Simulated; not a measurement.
# CHB (triplet): trial inputs and their diagnosis at distance B1–H3 = 1.179 Å

2 inputs are run for CHB (triplet) as typed; the log has to tell whether the result can be used and what must change.

Computed with an electronic-structure code, Gaussian basis. Level: the settings change from run to run.

20 further runs of the same task are left out: 2 for a mislabelled method, 10 that didn't finish, 8 set aside as unsound or not needed.

## 1. What is computed

The geometry derives from a PBE0/def2-TZVP stationary point (not a proven minimum). One bond is set to the value named and the two fragments are kept rigid.

3 atoms, charge 0, spin multiplicity 3.

Atoms are counted from 1 here; the program's logs count them from 0.

Bond lengths: B1–C2 1.449 Å, B1–H3 1.179 Å. Angles: C2–B1–H3 180.0°.

As a file:

```csv
atom,x (Å),y (Å),z (Å)
B1,0.0000,0.0000,0.0901
C2,0.0000,0.0000,-1.3588
H3,0.0000,0.0000,1.2688
```

## 2. Input 1

The input, in.yaml:

```yaml
crystal:
  periodic: [false, false, false]
  atoms:
    - {symbol: B, position_ang: [0.000000, 0.000000, 0.090069]}
    - {symbol: C, position_ang: [0.000000, 0.000000, -1.358850]}
    - {symbol: H, position_ang: [0.000000, 0.000000, 1.268781]}
basis:
  gaussian: {orbitals: 6-31G}
magnetization: {spin_polarized: false, initial_magnetization: 2}
correlation: {active_space: {window: {electrons: 4, orbitals: 4}, states: [{multiplicity: 3, weights: [1, 1]}], root: 5}}
```

The run is started by

```bash
$ dft run in.yaml --threads 1 --pin off --events-out ev --progress --plain --max-ram 2393MiB
```

The program printed:

```text
Error: the active space averages no state 5, counted from zero
```

Wall time 0.03 s (1 thread of Arm Neoverse V2, shared host).

**Diagnosis.** The run was refused. The root asked for lies beyond the states averaged. Cure: average more states or name a lower root.

## 3. Input 2

The input, in.yaml:

```yaml
crystal:
  periodic: [false, false, false]
  atoms:
    - {symbol: B, position_ang: [0.050000, 0.050000, -1.358850]}
    - {symbol: C, position_ang: [0.000000, 0.000000, -1.358850]}
    - {symbol: H, position_ang: [0.000000, 0.000000, 1.268781]}
basis:
  gaussian: {orbitals: 6-31G}
magnetization: {spin_polarized: false, initial_magnetization: 2}
correlation: {method: bccd, electrons: outside_noble_gas}
scf: {lower_state_search: off}
output: {forces: true}
```

The command is unchanged.

The program printed (excerpt; [...] marks lines left out):

```text
Functional definition: HF
  name "HF"
  cite "Fock, Z. Phys. 61, 126 (1930) doi:10.1007/BF01340294"
  parent pbe
[...]
286 factors; integrals over basis functions are off by at most 1.7e-4 eV
[...]
a density is far from that of the atoms, so the factors are made again for it
305 factors; integrals over basis functions are off by at most 4.4e-5 eV
[...]
mean field 2706.76443556 eV, 99.4717582959 hartree, gradient 3.3e-6 eV, S^2 2.000000; 1 other end points of the search recorded, 0 dependent functions left out
2 core orbitals not correlated: weight in the atoms' cores, before any rotation towards them, 0.616 or more for the frozen orbitals, at most 0.032 for the correlated occupied ones
reference 2706.76443556 eV, 99.4717582959 hartree; 5, 3 occupied and 13, 15 virtual orbitals, 305 factors
second order -0.40454892 eV of doubles, -0.00047594 eV of singles
cycle   1  -0.44609693 eV  change   -4.1e-2 eV  update   8.0e-3
[...]
cycle   7  -0.45387937 eV  change    2.6e-8 eV  update   8.9e-7
[...]
Total energy: 2706.31055619 eV, 99.4550785369 hartree
Atom 0 at     0.050000     0.050000    -1.358850 Å, force 56968.720539 56968.720539     2.388112 eV/Å
Atom 1 at     0.000000     0.000000    -1.358850 Å, force -56968.765981 -56968.765981    -2.771086 eV/Å
Atom 2 at     0.000000     0.000000     1.268781 Å, force     0.045442     0.045442     0.382974 eV/Å
Dipole moment:    -0.335569    -0.335569     0.103578 e Å
Checks for a lower state left out: starts, cluster_reference, orbital_swaps, neighbouring_geometries, increment
```

Wall time 0.39 s (1 thread of Arm Neoverse V2, shared host).

Diagnosis: The run converged, which proves nothing about the input. One atom lies on top of another. The shortest distance is 0.07 Å, against 1.18 Å in the geometry of step 1. Its energy belongs to another geometry. Fix: restore its position.

## 4. How the runs ended

```
input               level      ended                                               cause    time
    1   CASSCF(4,4)/6-31G    refused  the root asked for lies beyond the states averaged  0.03 s
    2  BCCD on ROHF/6-31G  converged                     one atom lies on top of another  0.39 s
```

1 refused, 1 converged. The input that converges on a wrong geometry or spin is the dangerous one: no error points at it, so geometry and ⟨S²⟩ have to be checked.
